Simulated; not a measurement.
Born effective charge (magnitude) of some rock-salt solids

Method: PBEsol (plane waves, PAW). References are measured values at room or unstated temperature, uncorrected unless marked, so that the deviations hold thermal and zero-point effects besides the level's error.

Values in e.

| solid | reference | PBEsol | deviation (%) |
|---|---|---|---|
| rock-salt BaO | 2.69 (2.69–2.97) | 2.78 | +3.3 |
| rock-salt SrO | 2.47 (2.34–2.47) | 2.46 | -0.4 |
| rock-salt NaCl | 1.1 | 1.09 | -0.9 |
| rock-salt CaO | 2.26 | 2.36 | +4.4 |
| rock-salt NaF | 1.02 | 1.01 | -1.0 |
| rock-salt MgO | 1.96 (1.96–2.02) | 1.98 | +1.0 |
| rock-salt LiCl | 1.23 | 1.17 | -4.9 |
| rock-salt LiF | 1.04 | 1.05 | +1.0 |

Over these 8 solids the mean deviation is +0.3 %, the mean absolute deviation 2.1 % (median 1.0 %), and the worst case rock-salt LiCl at -4.9 %; the value is above the reference in 4 of 8 cases.

Spin–orbit coupling is left out, also for the solids with elements from indium on (rock-salt BaO); its size isn't shown.

Brackets give the range of the sources taken for a reference, where it is wide; it can hold other temperatures.

Differences are worked out from the printed values.

Each level is taken at its own relaxed cell. The program's density-functional and Hartree–Fock values are scalar-relativistic unless marked +SOC, with PAW data made under PBE.

Not in this set, of the rock-salt solids with a reference value in our tables and a result at some level: 1 for sources at odds. These can be a level's best or worst cases. Solids without a released value at any level aren't counted. Layered and molecular crystals are counted apart.

References as tabulated in Posternak et al. (1997), arXiv:cond-mat/9702086; arXiv:2311.05107; Shukla (2000), arXiv:cond-mat/0002285.
